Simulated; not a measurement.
# C₃H₉NO: one molecule under many settings, part 2 of 2

Gaussian basis; the settings change from run to run. Earlier steps stand in the parts before.

**7. B2GP-PLYP/def2-TZVPP**

Options: charge +1, multiplicity 2, high accuracy.

in.yaml

```yaml
crystal:
  periodic: [false, false, false]
  atoms:
    - {symbol: C, position_ang: [-1.659809, -0.113861, -0.622257]}
    - {symbol: C, position_ang: [-0.438879, -0.962340, -0.291843]}
    - {symbol: N, position_ang: [0.489935, -0.391654, 0.664477]}
    - {symbol: C, position_ang: [1.150639, 0.817171, 0.251335]}
    - {symbol: O, position_ang: [2.284086, 1.050203, 1.041533]}
    - {symbol: H, position_ang: [-1.376420, 0.837817, -1.078380]}
    - {symbol: H, position_ang: [-2.238312, 0.105612, 0.279890]}
    - {symbol: H, position_ang: [-2.318134, -0.634746, -1.322510]}
    - {symbol: H, position_ang: [0.120922, -1.173273, -1.209725]}
    - {symbol: H, position_ang: [-0.761477, -1.932184, 0.098423]}
    - {symbol: H, position_ang: [0.045521, -0.257626, 1.565234]}
    - {symbol: H, position_ang: [1.409070, 0.694597, -0.811901]}
    - {symbol: H, position_ang: [0.546341, 1.729585, 0.346127]}
    - {symbol: H, position_ang: [2.733518, 0.201600, 1.118397]}
basis:
  gaussian: {orbitals: def2-TZVPP}
total_charge: 1
magnetization: {spin_polarized: true, initial_magnetization: 1}
hamiltonian: {xc: {name: B2GP-PLYP}}
accuracy: high
output: {forces: true}
```

Command:

```bash
> dft run in.yaml --threads 4 --pin off --events-out ev --progress --plain --max-ram 10444MiB
```

The log of the run, cut to the lines that bear on the results:

```text
Functional definition: B2GP-PLYP
  name "B2GP-PLYP"
  cite "Karton, Tarnopolsky, Lamère, Schatz & Martin, J. Phys. Chem. A 112, 12868 (2008) doi:10.1021/jp801805p"
  cite "Becke, Phys. Rev. A 38, 3098 (1988) doi:10.1103/PhysRevA.38.3098"
  cite "Lee, Yang & Parr, Phys. Rev. B 37, 785 (1988) doi:10.1103/PhysRevB.37.785"
[...]
5150 factors; integrals over basis functions are off by at most 3.0e-8 eV
[...]
mean field -6770.95855582 eV, -248.8281374059 hartree, gradient 7.5e-8 eV, S^2 0.758884; 0 other end points of the search recorded, 0 dependent functions left out
5 core orbitals not correlated: weight in the atoms' cores, before any rotation towards them, 1.000 or more for the frozen orbitals, at most 0.000 for the correlated occupied ones
reference -6770.95857771 eV, -248.8281382102 hartree; 16, 15 occupied and 260, 261 virtual orbitals, 5150 factors
[...]
Atom 4 at     2.284086     1.050203     1.041533 Å, force    -0.611834    -0.601297     0.021100 eV/Å
Atom 5 at    -1.376420     0.837817    -1.078380 Å, force     0.008813    -0.219473     0.062153 eV/Å
Atom 6 at    -2.238312     0.105612     0.279890 Å, force     0.073327    -0.074530    -0.182238 eV/Å
Atom 7 at    -2.318134    -0.634746    -1.322510 Å, force     0.422478    -0.201412     0.200683 eV/Å
Atom 8 at     0.120922    -1.173273    -1.209725 Å, force    -0.071868     0.188402     0.215489 eV/Å
Atom 9 at    -0.761477    -1.932184     0.098423 Å, force    -0.018841     0.241156     0.082019 eV/Å
Atom 10 at     0.045521    -0.257626     1.565234 Å, force     0.600998    -0.725507     0.913930 eV/Å
Atom 11 at     1.409070     0.694597    -0.811901 Å, force    -0.072625     0.067740     0.267842 eV/Å
Atom 12 at     0.546341     1.729585     0.346127 Å, force    -0.539532    -0.541331     0.171323 eV/Å
Atom 13 at     2.733518     0.201600     1.118397 Å, force     0.502615     0.335997     0.053821 eV/Å
Dipole moment:    -0.357829    -0.447193    -0.043169 e Å
```

It took 2.1 min on 4 threads of Arm Neoverse V2, shared host; peak memory 2.9 GiB.

Largest force 3.984 eV/Å, ⟨S²⟩ 0.759.

**8. B2GP-PLYP/6-31++G****

Set apart from the defaults: multiplicity 3, atoms shaken by 0.08 Å, a point charge of 1.00 e beside it, the search for lower states set to full.

in.yaml

```yaml
crystal:
  periodic: [false, false, false]
  atoms:
    - {symbol: C, position_ang: [-1.804568, -0.138748, -0.626975]}
    - {symbol: C, position_ang: [-0.351200, -1.048493, -0.427723]}
    - {symbol: N, position_ang: [0.420297, -0.373489, 0.667703]}
    - {symbol: C, position_ang: [1.097843, 0.808050, 0.358084]}
    - {symbol: O, position_ang: [2.270758, 0.997485, 1.026131]}
    - {symbol: H, position_ang: [-1.417191, 0.734202, -1.072163]}
    - {symbol: H, position_ang: [-2.215575, -0.012716, 0.283153]}
    - {symbol: H, position_ang: [-2.275336, -0.704070, -1.408160]}
    - {symbol: H, position_ang: [0.070650, -1.257060, -1.211264]}
    - {symbol: H, position_ang: [-0.815909, -1.774142, 0.245731]}
    - {symbol: H, position_ang: [0.063903, -0.191750, 1.445152]}
    - {symbol: H, position_ang: [1.514189, 0.547393, -0.909477]}
    - {symbol: H, position_ang: [0.695421, 1.772396, 0.450784]}
    - {symbol: H, position_ang: [2.717091, 0.323857, 1.122986]}
basis:
  gaussian: {orbitals: "6-31++G**", point_charges: [{charge: 1.00, position_ang: [5.677, 0.419, -0.567]}]}
magnetization: {spin_polarized: true, initial_magnetization: 2}
hamiltonian: {xc: {name: B2GP-PLYP}}
scf: {lower_state_search: full}
output: {forces: true}
```

The command is unchanged.

The log of the run, cut to the lines that bear on the results:

```text
Functional definition: B2GP-PLYP
  name "B2GP-PLYP"
  cite "Karton, Tarnopolsky, Lamère, Schatz & Martin, J. Phys. Chem. A 112, 12868 (2008) doi:10.1021/jp801805p"
  cite "Becke, Phys. Rev. A 38, 3098 (1988) doi:10.1103/PhysRevA.38.3098"
  cite "Lee, Yang & Parr, Phys. Rev. B 37, 785 (1988) doi:10.1103/PhysRevB.37.785"
[...]
1360 factors; integrals over basis functions are off by at most 1.1e-3 eV
[...]
mean field -6768.91369996 eV, -248.7529903389 hartree, gradient 7.9e-6 eV, S^2 2.012805; 8 other end points of the search recorded, 0 dependent functions left out
5 core orbitals not correlated: weight in the atoms' cores, before any rotation towards them, 1.000 or more for the frozen orbitals, at most 0.000 for the correlated occupied ones
reference -6768.91388684 eV, -248.7529972069 hartree; 17, 15 occupied and 127, 129 virtual orbitals, 1360 factors
[...]
Atom 4 at     2.270758     0.997485     1.026131 Å, force    -7.081017    11.344012     0.489602 eV/Å
Atom 5 at    -1.417191     0.734202    -1.072163 Å, force    -0.037349     1.460121    -0.310415 eV/Å
Atom 6 at    -2.215575    -0.012716     0.283153 Å, force    -1.851245     0.245858     2.818551 eV/Å
Atom 7 at    -2.275336    -0.704070    -1.408160 Å, force    -0.784543    -0.452194     0.194849 eV/Å
Atom 8 at     0.070650    -1.257060    -1.211264 Å, force     5.119788    -2.192944    -8.439960 eV/Å
Atom 9 at    -0.815909    -1.774142     0.245731 Å, force     0.277888    -1.297738    -1.392304 eV/Å
Atom 10 at     0.063903    -0.191750     1.445152 Å, force    -4.647330     0.039383     9.766849 eV/Å
Atom 11 at     1.514189     0.547393    -0.909477 Å, force    -1.142418     1.057441     3.279858 eV/Å
Atom 12 at     0.695421     1.772396     0.450784 Å, force    -2.183164     0.943816    -0.246830 eV/Å
Atom 13 at     2.717091     0.323857     1.122986 Å, force     8.290853   -11.607677     0.493843 eV/Å
Dipole moment:    -3.761553    -0.485078    -0.134943 e Å
```

It took 31 s on 4 threads of Arm Neoverse V2, shared host; peak memory 0.88 GiB.

Largest force 15.334 eV/Å, dipole 18.23 D, ⟨S²⟩ 2.013.

**9. rPW86-PBE/cc-pVDZ**

Set apart from the defaults: charge +1, multiplicity 2, D4 dispersion, high accuracy, the search for lower states set to full.

in.yaml

```yaml
crystal:
  periodic: [false, false, false]
  atoms:
    - {symbol: C, position_ang: [-1.659809, -0.113861, -0.622257]}
    - {symbol: C, position_ang: [-0.438879, -0.962340, -0.291843]}
    - {symbol: N, position_ang: [0.489935, -0.391654, 0.664477]}
    - {symbol: C, position_ang: [1.150639, 0.817171, 0.251335]}
    - {symbol: O, position_ang: [2.284086, 1.050203, 1.041533]}
    - {symbol: H, position_ang: [-1.376420, 0.837817, -1.078380]}
    - {symbol: H, position_ang: [-2.238312, 0.105612, 0.279890]}
    - {symbol: H, position_ang: [-2.318134, -0.634746, -1.322510]}
    - {symbol: H, position_ang: [0.120922, -1.173273, -1.209725]}
    - {symbol: H, position_ang: [-0.761477, -1.932184, 0.098423]}
    - {symbol: H, position_ang: [0.045521, -0.257626, 1.565234]}
    - {symbol: H, position_ang: [1.409070, 0.694597, -0.811901]}
    - {symbol: H, position_ang: [0.546341, 1.729585, 0.346127]}
    - {symbol: H, position_ang: [2.733518, 0.201600, 1.118397]}
basis:
  gaussian: {orbitals: cc-pVDZ}
total_charge: 1
magnetization: {spin_polarized: true, initial_magnetization: 1}
hamiltonian: {xc: {name: rPW86-PBE}, dispersion: d4}
accuracy: high
scf: {lower_state_search: full}
output: {forces: true}
```

The command is unchanged.

The log of the run, cut to the lines that bear on the results:

```text
Functional definition: rPW86-PBE
  name "rPW86-PBE"
  cite "Murray, Lee & Langreth, J. Chem. Theory Comput. 5, 2754 (2009) doi:10.1021/ct900365q"
  cite "Perdew, Burke & Ernzerhof, Phys. Rev. Lett. 77, 3865 (1996) doi:10.1103/PhysRevLett.77.3865"
  parent pbe
[...]
2866 factors; integrals over basis functions are off by at most 8.3e-9 eV
[...]
mean field -6800.29196596 eV, -249.9061203455 hartree, gradient 5.3e-8 eV, S^2 0.752043; 7 other end points of the search recorded, 0 dependent functions left out
[...]
reference -6800.29197894 eV, -249.9061208225 hartree; 21, 20 occupied and 94, 95 virtual orbitals, 2866 factors
Total energy: -6800.51443823 eV, -249.9142960507 hartree
Atom 0 at    -1.659809    -0.113861    -0.622257 Å, force    -0.404645     0.916644     0.407099 eV/Å
Atom 1 at    -0.438879    -0.962340    -0.291843 Å, force     0.875239    -1.576803    -0.480384 eV/Å
[...]
Atom 4 at     2.284086     1.050203     1.041533 Å, force    -0.229238     0.632395     0.127679 eV/Å
Atom 5 at    -1.376420     0.837817    -1.078380 Å, force     0.165842     0.375481    -0.217175 eV/Å
Atom 6 at    -2.238312     0.105612     0.279890 Å, force    -0.274648     0.060130     0.348358 eV/Å
Atom 7 at    -2.318134    -0.634746    -1.322510 Å, force    -0.036546    -0.470704    -0.236297 eV/Å
Atom 8 at     0.120922    -1.173273    -1.209725 Å, force     0.218476    -0.031024    -0.350732 eV/Å
Atom 9 at    -0.761477    -1.932184     0.098423 Å, force    -0.187059    -0.357826     0.236912 eV/Å
Atom 10 at     0.045521    -0.257626     1.565234 Å, force     0.229888    -0.440432     1.264839 eV/Å
Atom 11 at     1.409070     0.694597    -0.811901 Å, force     0.196132     0.208433    -0.539097 eV/Å
Atom 12 at     0.546341     1.729585     0.346127 Å, force    -0.707946     0.212911     0.048045 eV/Å
Atom 13 at     2.733518     0.201600     1.118397 Å, force     0.755096    -0.763851     0.234382 eV/Å
Dipole moment:    -0.119488    -0.252230    -0.002838 e Å
```

Run time: 35 s. Hardware: 4 threads of Arm Neoverse V2, shared host; peak memory 0.81 GiB.

Largest force 2.652 eV/Å, ⟨S²⟩ 0.752.

**10. wB97X-V/cc-pVDZ**

Options: density fitting with def2-universal-jkfit, a grid of angular degree 47, a point charge of 2.00 e beside it.

in.yaml, as its differences from that of step 9:

```diff
@@ -18,8 +18,3 @@
 basis:
-  gaussian: {orbitals: cc-pVDZ}
-total_charge: 1
-magnetization: {spin_polarized: true, initial_magnetization: 1}
-hamiltonian: {xc: {name: rPW86-PBE}, dispersion: d4}
-accuracy: high
-scf: {lower_state_search: full}
-output: {forces: true}
+  gaussian: {orbitals: cc-pVDZ, fitting: {mean_field: def2-universal-jkfit}, final_grid: {core_spheres: 20, valence_spheres: 16, degree: 47}, point_charges: [{charge: 2.00, position_ang: [6.334, -0.684, -0.394]}]}
+hamiltonian: {xc: {name: wB97X-V}}
```

The command is unchanged.

The log of the run, cut to the lines that bear on the results:

```text
Functional definition: wB97X-V
  name "wB97X-V"
  cite "Mardirossian & Head-Gordon, Phys. Chem. Chem. Phys. 16, 9904 (2014) doi:10.1039/C3CP54374A"
  cite "Becke, J. Chem. Phys. 107, 8554 (1997) doi:10.1063/1.475007"
  cite "Vydrov & Van Voorhis, J. Chem. Phys. 133, 244103 (2010) doi:10.1063/1.3521275"
[...]
      + integral(e_c_pw_opposite_spin*poly(b97_u_opposite, cos0, cos1)) + vv10(b, c)
541 factors; integrals over basis functions are off by at most 2.3e-1 eV
541 factors; integrals over basis functions are off by at most 3.4e-7 eV
[...]
mean field -6793.01681099 eV, -249.6387633318 hartree, gradient 4.3e-5 eV, S^2 0.000000; 0 other end points of the search recorded, 0 dependent functions left out
reference -6793.01680926 eV, -249.6387632680 hartree; 21, 21 occupied and 94, 94 virtual orbitals, 541 factors
Total energy: -6793.01680926 eV, -249.6387632680 hartree
```

Wall time 2.7 s (4 threads of Arm Neoverse V2, shared host); peak memory 0.27 GiB.

**11. The runs in one table**

```
               level  charge  multiplicity               geometry  functions  energy (eV)     time
  B2PLYP/def2-mTZVPP       0             3                 shaken        150    -6782.252    5.5 s
  r2SCAN0/def2-TZVPD       0             1  relaxed, point charge        269    -6792.951      7 s
    B2GP-PLYP/6-31G*       1             2                 scaled         93    -6775.238    3.2 s
 LC-wPBE/aug-pcseg-2       0             1  relaxed, point charge        437    -6793.823     11 s
 r2SCANh/aug-pcseg-2       0             1                 shaken        437    -6785.079     12 s
B2GP-PLYP/def2-TZVPP       1             2                relaxed        281    -6781.430  2.1 min
 B2GP-PLYP/6-31++G**       0             3   shaken, point charge        149    -6777.628     31 s
   rPW86-PBE/cc-pVDZ       1             2                relaxed        115    -6800.514     35 s
     wB97X-V/cc-pVDZ       0             1  relaxed, point charge        115    -6793.017    2.7 s
```

**12. Results**

What follows sums up all 2 parts.

```
quantity                          value
    runs                              9
quickest         wB97X-V/cc-pVDZ, 2.7 s
 slowest  B2GP-PLYP/def2-TZVPP, 2.1 min
```

In words: The runs differ in state or geometry as well as level, so their energies can't be set against each other. B2GP-PLYP/def2-TZVPP took 48 times as long as wB97X-V/cc-pVDZ. The jobs differ in tasks and options as well as level.
